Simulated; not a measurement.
# AlPH (quartet): trial inputs and their diagnosis at distance P2–H3 = 3.094 Å

2 inputs are run for AlPH (quartet) as typed; the log has to tell whether the result can be used and what must change.

Method: the settings change from run to run; program: unnamed code, Gaussian basis.

12 further runs of the same task are left out: 10 that didn't finish, 2 set aside as unsound or not needed.

### Step 1. The system

The geometry derives from a PBE0/def2-TZVP stationary point (not a proven minimum). One bond is set to the value named and the two fragments are kept rigid.

3 atoms, charge 0, spin multiplicity 4.

Atoms are counted from 1 here; the program's logs count them from 0.

Bond lengths: Al1–P2 2.392 Å.

### Step 2. Input 1

Input file in.yaml:

```yaml
crystal:
  periodic: [false, false, false]
  atoms:
    - {symbol: Al, position_ang: [0.000000, 0.006918, 1.305970]}
    - {symbol: P, position_ang: [0.000000, -0.101569, -1.083249]}
    - {symbol: H, position_ang: [0.000000, 2.935999, -1.671483]}
basis:
  gaussian: {orbitals: aug-cc-pVDZ}
magnetization: {spin_polarized: false, initial_magnetization: 3}
correlation: {method: sc_nevpt2, electrons: valence, active_space: {window: {electrons: 5, orbitals: 5}, states: [{multiplicity: 4, irrep: E1u, weights: [1]}]}}
```

Launch:

```console
> dft run in.yaml --threads 1 --pin off --events-out ev --progress --plain --max-ram 2393MiB
```

Standard output:

```text
Functional definition: HF
  name "HF"
  cite "Fock, Z. Phys. 61, 126 (1930) doi:10.1007/BF01340294"
  parent pbe
  exchange = exact_x
  correlation = 0
the irreps are read with x along [0.000, 1.000, 0.000], y along [0.000, 0.000, 1.000] and z along [1.000, 0.000, 0.000] of the geometry given
1110 factors; integrals over basis functions are off by at most 2.2e-7 eV
mean field evaluation 1: about -15864.8441 eV, gradient 7.6e0 eV
mean field evaluation 2: about -15864.8443 eV, gradient 7.6e0 eV
mean field evaluation 4: about -15866.4535 eV, gradient 3.3e0 eV
mean field evaluation 8: about -15866.7859 eV, gradient 4.0e-1 eV
mean field evaluation 16: about -15867.3433 eV, gradient 2.8e-1 eV
mean field evaluation 32: about -15867.3516 eV, gradient 5.8e-2 eV
mean field evaluation 64: about -15867.3517 eV, gradient 1.1e-6 eV
mean field evaluation 96: about -15866.4989 eV, gradient 3.1e0 eV
mean field evaluation 128: about -15867.2469 eV, gradient 2.2e0 eV
mean field evaluation 160: about -15866.7532 eV, gradient 4.8e-3 eV
mean field evaluation 192: about -15866.7529 eV, gradient 2.7e-3 eV
mean field -15867.35169701 eV, -583.1144195878 hartree, gradient 1.1e-6 eV, S^2 3.750000; 16 other end points of the search recorded, 0 dependent functions left out
reference -15867.35169701 eV, -583.1144195878 hartree; 16, 13 occupied and 47, 50 virtual orbitals, 1110 factors
Error: the irrep E1u is not accepted for these orbitals, which take A', A'', or 1 to 2
```

It took 4.7 s on 1 thread of Arm Neoverse V2, shared host.

What is wrong: The run stopped with an error. The symmetry label isn't in the molecule's group. Fix: name an irrep that the log lists.

### Step 3. Input 2

Input file in.yaml:

```yaml
crystal:
  periodic: [false, false, false]
  atoms:
    - {symbol: Al, position_ang: [0.000000, 0.006918, 1.305970]}
    - {symbol: P, position_ang: [0.000000, -0.101569, -1.083249]}
    - {symbol: H, position_ang: [0.000000, 2.935999, -1.671483]}
basis:
  gaussian: {orbitals: def2-mTZVP}
magnetization: {spin_polarized: false, initial_magnetization: 3}
correlation: {method: ccsd_t, frozen_orbitals: {Al: 9}}
```

Launched as before.

Standard output:

```text
Functional definition: HF
  name "HF"
  cite "Fock, Z. Phys. 61, 126 (1930) doi:10.1007/BF01340294"
  parent pbe
  exchange = exact_x
  correlation = 0
Error: "frozen_orbitals" has no count for P
```

Wall time 0.03 s (1 thread of Arm Neoverse V2, shared host).

What is wrong: The run was refused. The frozen-orbital counts are incomplete or too large. To mend it, leave frozen_orbitals out, or give each element a count that its core has.

### Step 4. Summary

```
input                       level                ended                                                  cause    time
    1     NEVPT2(5,5)/aug-cc-pVDZ  stopped by an error       the symmetry label isn't in the molecule's group   4.7 s
    2  CCSD(T) on ROHF/def2-mTZVP              refused  the frozen-orbital counts are incomplete or too large  0.03 s
```

1 stopped by an error, 1 refused.
